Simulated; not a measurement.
**CH5B (triplet): one geometry, many settings at distance B1–H4 along a hydrogen transfer = 1.194 Å**

Aim: run CH5B (triplet) at one geometry under a spread of methods and options, and see what each costs and gives.

Method: the settings change from run to run; program: unnamed code, Gaussian basis.

7 further runs of the same task are left out: 6 that didn't finish, 1 set aside as unsound or not needed.

## Step 1: The geometry

The geometry derives from fragments relaxed apart (PBE0/def2-TZVP) and kept rigid, so it is no stationary point. A hydrogen atom is moved between rigid fragments.

7 atoms, charge 0, spin multiplicity 3.

Atoms are counted from 1 here; the program's logs count them from 0.

Bond lengths: B1–H2 1.193 Å, B1–H3 1.193 Å, B1–H4 1.193 Å, C5–H6 1.079 Å, C5–H7 1.079 Å. Angles: H2–B1–H3 120.0°, H2–B1–H4 120.0°, H3–B1–H4 120.0°, H6–C5–H7 134.8°.

## Step 2: BCCD on ROHF/def2-mTZVP

in.yaml

```yaml
crystal:
  periodic: [false, false, false]
  atoms:
    - {symbol: B, position_ang: [-1.518161, 0.000000, 0.000000]}
    - {symbol: H, position_ang: [-2.114894, 1.033571, 0.000000]}
    - {symbol: H, position_ang: [-2.114894, -1.033571, 0.000000]}
    - {symbol: H, position_ang: [-0.324696, 0.000000, 0.000000]}
    - {symbol: C, position_ang: [1.437839, 0.000000, 0.000000]}
    - {symbol: H, position_ang: [1.852307, 0.000000, 0.996161]}
    - {symbol: H, position_ang: [1.852307, 0.000000, -0.996161]}
basis:
  gaussian: {orbitals: def2-mTZVP, point_charges: [{charge: -0.50, position_ang: [6.642, 0.288, 0.368]}]}
magnetization: {spin_polarized: false, initial_magnetization: 2}
correlation: {method: bccd, electrons: outside_noble_gas}
```

Command:

```
$ dft run in.yaml --threads 1 --pin off --events-out ev --progress --plain --max-ram 2393MiB
```

Output:

```text
Functional definition: HF
  name "HF"
  cite "Fock, Z. Phys. 61, 126 (1930) doi:10.1007/BF01340294"
  parent pbe
  exchange = exact_x
  correlation = 0
531 factors; integrals over basis functions are off by at most 1.2e-3 eV
mean field evaluation 1: about -1775.1561 eV, gradient 1.5e1 eV
mean field evaluation 2: about -1775.1532 eV, gradient 1.5e1 eV
mean field evaluation 4: about -1776.8510 eV, gradient 2.4e0 eV
mean field evaluation 8: about -1776.8899 eV, gradient 1.9e-4 eV
mean field evaluation 16: about -1776.8920 eV, gradient 1.5e-1 eV
mean field evaluation 32: about -1772.9241 eV, gradient 2.7e0 eV
mean field -1776.88990605 eV, -65.2994996282 hartree, gradient 2.2e-6 eV, S^2 2.000000; 0 other end points of the search recorded, 0 dependent functions left out
2 core orbitals not correlated: weight in the atoms' cores, before any rotation towards them, 1.000 or more for the frozen orbitals, at most 0.000 for the correlated occupied ones
reference -1776.88990605 eV, -65.2994996282 hartree; 7, 5 occupied and 44, 46 virtual orbitals, 531 factors
second order -4.64761753 eV of doubles, -0.09511086 eV of singles
cycle   1  -5.49068158 eV  change   -7.5e-1 eV  update   6.2e-2
cycle   2  -5.74425947 eV  change   -2.5e-1 eV  update   2.3e-2
cycle   3  -5.76049655 eV  change   -1.6e-2 eV  update   8.4e-3
cycle   4  -5.75742604 eV  change    3.1e-3 eV  update   3.8e-3
cycle   5  -5.75688296 eV  change    5.4e-4 eV  update   1.4e-3
cycle   6  -5.75695639 eV  change   -7.3e-5 eV  update   3.9e-4
cycle   7  -5.75702459 eV  change   -6.8e-5 eV  update   1.4e-4
cycle   8  -5.75704965 eV  change   -2.5e-5 eV  update   4.2e-5
cycle   9  -5.75704613 eV  change    3.5e-6 eV  update   1.5e-5
cycle  10  -5.75704274 eV  change    3.4e-6 eV  update   6.0e-6
Total energy: -1782.64694879 eV, -65.5110670467 hartree
```

Run time: 1.8 s. Hardware: 1 thread of Arm Neoverse V2, shared host.

From the report: correlation -5.7570 eV; largest double amplitude 0.04.

## Step 3: MP2 on UHF/STO-3G

in.yaml: that of step 2 with these lines changed.

```diff
@@ -11,4 +11,5 @@
 basis:
-  gaussian: {orbitals: def2-mTZVP, point_charges: [{charge: -0.50, position_ang: [6.642, 0.288, 0.368]}]}
-magnetization: {spin_polarized: false, initial_magnetization: 2}
-correlation: {method: bccd, electrons: outside_noble_gas}
+  gaussian: {orbitals: STO-3G}
+magnetization: {spin_polarized: true, initial_magnetization: 2}
+hamiltonian: {pseudopotentials: {relativity: scalar}}
+correlation: {method: mp2, electrons: valence}
```

The command is unchanged.

Output:

```text
Functional definition: HF
  name "HF"
  cite "Fock, Z. Phys. 61, 126 (1930) doi:10.1007/BF01340294"
  parent pbe
  exchange = exact_x
  correlation = 0
192 factors; integrals over basis functions are off by at most 3.8e-5 eV
mean field evaluation 1: about -1753.4410 eV, gradient 1.2e1 eV
mean field evaluation 2: about -1753.4835 eV, gradient 1.1e1 eV
mean field evaluation 4: about -1755.1519 eV, gradient 1.3e0 eV
mean field evaluation 8: about -1755.1796 eV, gradient 3.6e-2 eV
mean field -1755.17966456 eV, -64.5016629691 hartree, gradient 1.2e-6 eV, S^2 2.022132; 0 other end points of the search recorded, 0 dependent functions left out
2 core orbitals not correlated: weight in the atoms' cores, before any rotation towards them, 1.000 or more for the frozen orbitals, at most 0.000 for the correlated occupied ones
reference -1755.17966456 eV, -64.5016629691 hartree; 7, 5 occupied and 6, 8 virtual orbitals, 192 factors
second order -1.67193061 eV of doubles, -0.00000000 eV of singles
Total energy: -1756.85159517 eV, -64.5631052859 hartree
Relativity: scalar
```

Run time: 0.06 s. Hardware: 1 thread of Arm Neoverse V2, shared host.

From the report: ⟨S²⟩ of the determinant 2.022 (pure triplet: 2.00).

## Step 4: CCSD on ROHF/cc-pVDZ

in.yaml: that of step 3 with these lines changed.

```diff
@@ -11,5 +11,4 @@
 basis:
-  gaussian: {orbitals: STO-3G}
-magnetization: {spin_polarized: true, initial_magnetization: 2}
-hamiltonian: {pseudopotentials: {relativity: scalar}}
-correlation: {method: mp2, electrons: valence}
+  gaussian: {orbitals: cc-pVDZ}
+magnetization: {spin_polarized: false, initial_magnetization: 2}
+correlation: {method: ccsd, electrons: outside_noble_gas}
```

Launched as before.

Output (excerpt; [...] marks lines left out):

```text
Functional definition: HF
  name "HF"
  cite "Fock, Z. Phys. 61, 126 (1930) doi:10.1007/BF01340294"
  parent pbe
[...]
478 factors; integrals over basis functions are off by at most 1.6e-3 eV
[...]
mean field -1776.59406659 eV, -65.2886277286 hartree, gradient 9.9e-7 eV, S^2 2.000000; 0 other end points of the search recorded, 0 dependent functions left out
2 core orbitals not correlated: weight in the atoms' cores, before any rotation towards them, 1.000 or more for the frozen orbitals, at most 0.000 for the correlated occupied ones
reference -1776.59406659 eV, -65.2886277286 hartree; 7, 5 occupied and 44, 46 virtual orbitals, 478 factors
second order -5.29332043 eV of doubles, -0.09605539 eV of singles
cycle   1  -6.29664578 eV  change   -9.0e-1 eV  update   6.1e-2
[...]
cycle   9  -6.60325531 eV  change    9.2e-6 eV  update   9.9e-6
Total energy: -1783.19732191 eV, -65.5312928856 hartree
```

It took 0.99 s on 1 thread of Arm Neoverse V2, shared host.

From the report: correlation -6.6033 eV; T1 0.019; largest double amplitude 0.04.

## Step 5: BCCD on UHF/6-31G

in.yaml: that of step 4 with these lines changed.

```diff
@@ -11,4 +11,5 @@
 basis:
-  gaussian: {orbitals: cc-pVDZ}
-magnetization: {spin_polarized: false, initial_magnetization: 2}
-correlation: {method: ccsd, electrons: outside_noble_gas}
+  gaussian: {orbitals: 6-31G}
+magnetization: {spin_polarized: true, initial_magnetization: 2}
+correlation: {method: bccd, electrons: outside_noble_gas, diis_vectors: 2}
+output: {forces: true}
```

The command is unchanged.

Output (excerpt; [...] marks lines left out):

```text
Functional definition: HF
  name "HF"
  cite "Fock, Z. Phys. 61, 126 (1930) doi:10.1007/BF01340294"
  parent pbe
[...]
413 factors; integrals over basis functions are off by at most 2.8e-4 eV
[...]
mean field -1776.00927866 eV, -65.2671371685 hartree, gradient 9.3e-6 eV, S^2 2.022154; 1 other end points of the search recorded, 0 dependent functions left out
2 core orbitals not correlated: weight in the atoms' cores, before any rotation towards them, 1.000 or more for the frozen orbitals, at most 0.000 for the correlated occupied ones
reference -1776.00927866 eV, -65.2671371685 hartree; 7, 5 occupied and 19, 21 virtual orbitals, 413 factors
second order -3.03716207 eV of doubles, -0.00000000 eV of singles
cycle   1  -3.65145771 eV  change   -6.1e-1 eV  update   5.4e-2
[...]
cycle  13  -3.91248237 eV  change    2.9e-6 eV  update   1.9e-6
[...]
Total energy: -1779.92176103 eV, -65.4109182435 hartree
Atom 0 at    -1.518161     0.000000     0.000000 Å, force    -0.674792     0.000000     0.000000 eV/Å
Atom 1 at    -2.114894     1.033571     0.000000 Å, force    -0.168497     0.238748     0.000000 eV/Å
Atom 2 at    -2.114894    -1.033571     0.000000 Å, force    -0.168497    -0.238748    -0.000000 eV/Å
Atom 3 at    -0.324696     0.000000     0.000000 Å, force    -0.143912     0.000000     0.000000 eV/Å
Atom 4 at     1.437839     0.000000     0.000000 Å, force     0.372532    -0.000000     0.000000 eV/Å
Atom 5 at     1.852307     0.000000     0.996161 Å, force     0.391583    -0.000000     0.252403 eV/Å
Atom 6 at     1.852307     0.000000    -0.996161 Å, force     0.391583     0.000000    -0.252403 eV/Å
Dipole moment:     0.096545     0.000000     0.000000 e Å
```

It took 1.2 s on 1 thread of Arm Neoverse V2, shared host.

From the report: ⟨S²⟩ of the determinant 2.022 (pure triplet: 2.00); correlation -3.9125 eV; largest double amplitude 0.05.

## Step 6: CASCI(4,5)/6-31G

in.yaml: that of step 5 with these lines changed.

```diff
@@ -11,5 +11,6 @@
 basis:
-  gaussian: {orbitals: 6-31G}
-magnetization: {spin_polarized: true, initial_magnetization: 2}
-correlation: {method: bccd, electrons: outside_noble_gas, diis_vectors: 2}
-output: {forces: true}
+  gaussian: {orbitals: 6-31G, point_charges: [{charge: -1.00, position_ang: [5.508, -0.393, 0.255]}]}
+magnetization: {spin_polarized: false, initial_magnetization: 2}
+hamiltonian: {pseudopotentials: {relativity: scalar}}
+correlation: {active_space: {window: {electrons: 4, orbitals: 5}, fixed_orbitals: true}}
+scf: {lower_state_search: light}
```

The command is unchanged.

Output:

```text
Functional definition: HF
  name "HF"
  cite "Fock, Z. Phys. 61, 126 (1930) doi:10.1007/BF01340294"
  parent pbe
  exchange = exact_x
  correlation = 0
413 factors; integrals over basis functions are off by at most 2.8e-4 eV
mean field evaluation 1: about -1775.0750 eV, gradient 1.3e1 eV
mean field evaluation 2: about -1775.0690 eV, gradient 1.3e1 eV
mean field evaluation 4: about -1776.4809 eV, gradient 1.5e0 eV
mean field evaluation 8: about -1776.4958 eV, gradient 5.3e-5 eV
mean field -1776.49576820 eV, -65.2850153291 hartree, gradient 1.8e-6 eV, S^2 2.000000; 0 other end points of the search recorded, 0 dependent functions left out
reference -1776.49576820 eV, -65.2850153291 hartree; 9, 7 occupied and 19, 21 virtual orbitals, 413 factors
state -1776.52959709 eV, -65.2862585182 hartree
Total energy: -1776.52959709 eV, -65.2862585182 hartree
Relativity: scalar
```

Run time: 0.12 s. Hardware: 1 thread of Arm Neoverse V2, shared host.

From the report: 100 determinants; active occupations 2.00, 1.00, 1.00, 0.00, 0.00.

## Step 7: BCCD(T) on ROHF/def2-SVP

in.yaml: that of step 6 with these lines changed.

```diff
@@ -11,6 +11,6 @@
 basis:
-  gaussian: {orbitals: 6-31G, point_charges: [{charge: -1.00, position_ang: [5.508, -0.393, 0.255]}]}
+  gaussian: {orbitals: def2-SVP}
 magnetization: {spin_polarized: false, initial_magnetization: 2}
-hamiltonian: {pseudopotentials: {relativity: scalar}}
-correlation: {active_space: {window: {electrons: 4, orbitals: 5}, fixed_orbitals: true}}
-scf: {lower_state_search: light}
+hamiltonian: {pseudopotentials: {relativity: none}}
+correlation: {method: bccd_t, electrons: outside_noble_gas}
+scf: {lower_state_search: off}
```

The command is unchanged.

Output (excerpt; [...] marks lines left out):

```text
Functional definition: HF
  name "HF"
  cite "Fock, Z. Phys. 61, 126 (1930) doi:10.1007/BF01340294"
  parent pbe
[...]
554 factors; integrals over basis functions are off by at most 1.5e-3 eV
[...]
mean field -1775.15427191 eV, -65.2357162499 hartree, gradient 1.2e-6 eV, S^2 2.000000; 0 other end points of the search recorded, 0 dependent functions left out
2 core orbitals not correlated: weight in the atoms' cores, before any rotation towards them, 1.000 or more for the frozen orbitals, at most 0.000 for the correlated occupied ones
reference -1775.15427191 eV, -65.2357162499 hartree; 7, 5 occupied and 44, 46 virtual orbitals, 554 factors
second order -5.28241138 eV of doubles, -0.09710923 eV of singles
cycle   1  -6.27231216 eV  change   -8.9e-1 eV  update   5.9e-2
[...]
cycle   9  -6.54098251 eV  change    9.2e-6 eV  update   1.2e-5
perturbative correction -0.11312230 eV, -0.0041571678 hartree
Total energy: -1781.80837672 eV, -65.4802500913 hartree
Checks for a lower state left out: stability, starts, cluster_reference, orbital_swaps, neighbouring_geometries, increment
```

Run time: 1.6 s. Hardware: 1 thread of Arm Neoverse V2, shared host.

From the report: correlation -6.6541 eV; largest double amplitude 0.04.

## Step 8: BCCD(T)/STO-3G

in.yaml: that of step 7 with these lines changed.

```diff
@@ -11,6 +11,5 @@
 basis:
-  gaussian: {orbitals: def2-SVP}
-magnetization: {spin_polarized: false, initial_magnetization: 2}
-hamiltonian: {pseudopotentials: {relativity: none}}
-correlation: {method: bccd_t, electrons: outside_noble_gas}
-scf: {lower_state_search: off}
+  gaussian: {orbitals: STO-3G}
+magnetization: {spin_polarized: true, initial_magnetization: 2}
+hamiltonian: {xc: {name: r2SCAN}}
+correlation: {method: bccd_t, electrons: outside_noble_gas, diis_vectors: 12}
```

The command is unchanged.

Output (excerpt; [...] marks lines left out):

```text
Functional definition: r2SCAN
  name "r2SCAN"
  cite "Furness, Kaplan, Ning, Perdew & Sun, J. Phys. Chem. Lett. 11, 8208 (2020) doi:10.1021/acs.jpclett.0c02405"
  cite "Furness, Kaplan, Ning, Perdew & Sun, J. Phys. Chem. Lett. 11, 9248 (2020) doi:10.1021/acs.jpclett.0c03077"
  parent r2scan
[...]
192 factors; integrals over basis functions are off by at most 3.8e-5 eV
[...]
mean field -1765.58494969 eV, -64.8840501446 hartree, gradient 9.5e-6 eV, S^2 2.011146; 0 other end points of the search recorded, 0 dependent functions left out
2 core orbitals not correlated: weight in the atoms' cores, before any rotation towards them, 1.000 or more for the frozen orbitals, at most 0.000 for the correlated occupied ones
reference -1754.60899701 eV, -64.4806913234 hartree; 7, 5 occupied and 6, 8 virtual orbitals, 192 factors
second order -1.71239127 eV of doubles, -0.07850348 eV of singles
cycle   1  -2.32773457 eV  change   -5.4e-1 eV  update   5.4e-2
[...]
cycle   8  -2.62512401 eV  change    6.0e-6 eV  update   1.4e-5
perturbative correction -0.01068308 eV, -0.0003925960 hartree
Total energy: -1757.24480410 eV, -64.5775554475 hartree
```

It took 1.4 s on 1 thread of Arm Neoverse V2, shared host.

From the report: ⟨S²⟩ of the determinant 2.011 (pure triplet: 2.00); correlation -2.6358 eV; largest double amplitude 0.06.

## Step 9: BCCD on UHF/6-31G

in.yaml: that of step 8 with these lines changed.

```diff
@@ -11,5 +11,5 @@
 basis:
-  gaussian: {orbitals: STO-3G}
+  gaussian: {orbitals: 6-31G}
 magnetization: {spin_polarized: true, initial_magnetization: 2}
-hamiltonian: {xc: {name: r2SCAN}}
-correlation: {method: bccd_t, electrons: outside_noble_gas, diis_vectors: 12}
+correlation: {method: bccd, electrons: all}
+output: {forces: true}
```

Same command.

Output (excerpt; [...] marks lines left out):

```text
Functional definition: HF
  name "HF"
  cite "Fock, Z. Phys. 61, 126 (1930) doi:10.1007/BF01340294"
  parent pbe
[...]
413 factors; integrals over basis functions are off by at most 2.8e-4 eV
[...]
mean field -1776.00927866 eV, -65.2671371685 hartree, gradient 9.3e-6 eV, S^2 2.022154; 1 other end points of the search recorded, 0 dependent functions left out
reference -1776.00927866 eV, -65.2671371685 hartree; 9, 7 occupied and 19, 21 virtual orbitals, 413 factors
second order -3.09977354 eV of doubles, -0.00000000 eV of singles
cycle   1  -3.71259962 eV  change   -6.1e-1 eV  update   5.4e-2
[...]
cycle  11  -3.97249020 eV  change    3.4e-7 eV  update   1.3e-6
[...]
Total energy: -1779.98176886 eV, -65.4131234906 hartree
Atom 0 at    -1.518161     0.000000     0.000000 Å, force    -0.673822    -0.000000    -0.000000 eV/Å
Atom 1 at    -2.114894     1.033571     0.000000 Å, force    -0.166421     0.235191    -0.000000 eV/Å
Atom 2 at    -2.114894    -1.033571     0.000000 Å, force    -0.166421    -0.235191    -0.000000 eV/Å
Atom 3 at    -0.324696     0.000000     0.000000 Å, force    -0.147137     0.000000     0.000000 eV/Å
Atom 4 at     1.437839     0.000000     0.000000 Å, force     0.375390    -0.000000    -0.000000 eV/Å
Atom 5 at     1.852307     0.000000     0.996161 Å, force     0.389206    -0.000000     0.248126 eV/Å
Atom 6 at     1.852307     0.000000    -0.996161 Å, force     0.389206    -0.000000    -0.248126 eV/Å
Dipole moment:     0.096613     0.000000     0.000000 e Å
```

Wall time 1.6 s (1 thread of Arm Neoverse V2, shared host).

From the report: ⟨S²⟩ of the determinant 2.022 (pure triplet: 2.00); correlation -3.9725 eV; largest double amplitude 0.05.

## Step 10: The runs in one table

Where basis and cores are those of an earlier UCCSDT(Q)/cc-pVDZ run (-1783.3352 eV), and the state is the same kind, the miss against it is given.

```csv
level,correlated,functions,energy (eV),from UCCSDT(Q) (meV),time
BCCD on ROHF/def2-mTZVP (beside a point charge),outside noble gas,53,-1782.6469,,1.8 s
MP2 on UHF/STO-3G (relativity set),valence,15,-1756.8516,,0.06 s
CCSD on ROHF/cc-pVDZ,outside noble gas,53,-1783.1973,137.9,0.99 s
BCCD on UHF/6-31G,outside noble gas,28,-1779.9218,,1.2 s
"CASCI(4,5)/6-31G (beside a point charge, relativity set)",,28,-1776.5296,,0.12 s
BCCD(T) on ROHF/def2-SVP,outside noble gas,53,-1781.8084,,1.6 s
BCCD(T)/STO-3G (on r2SCAN orbitals),outside noble gas,15,-1757.2448,,1.4 s
BCCD on UHF/6-31G,all,28,-1779.9818,,1.6 s
```

## Step 11: Summary of results

| quantity | value |
| --- | --- |
| runs | 8 |
| quickest | MP2 on UHF/STO-3G (relativity set), 0.06 s |
| slowest | BCCD on ROHF/def2-mTZVP (beside a point charge), 1.8 s |

Total energies in different bases, with other cores or another treatment of relativity can't be set against each other. BCCD on ROHF/def2-mTZVP (beside a point charge) took 30 times as long as MP2 on UHF/STO-3G (relativity set); the jobs differ in more than the method.
